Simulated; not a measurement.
**Question.** MgS (rock salt, Fm-3m) is relaxed with r²SCAN in a plane-wave PAW code. What lattice parameters of the conventional cell result?

**Answer.** a = 5.205 Å.

**Question.** Is it a metal or does it have a gap at this level?

**Answer.** A gap of 3.47 eV, indirect.

Measured, for comparison: a (Å) 5.188 [static lattice; 0 K; as given in Tamar Goldzak, Xiao Wang, Hong-Zhou Ye et al., The Journal of Chemical Physics (2022), arXiv:2208.04865] against 5.205. The calculation is for a static lattice.

The r²SCAN relaxation kept the symmetry of its start.

Potentials: the earlier of the program's two PAW sets. The files were generated under PBE; for other functionals the program regenerates the frozen cores, and for LDA and PBEsol the local potential too.
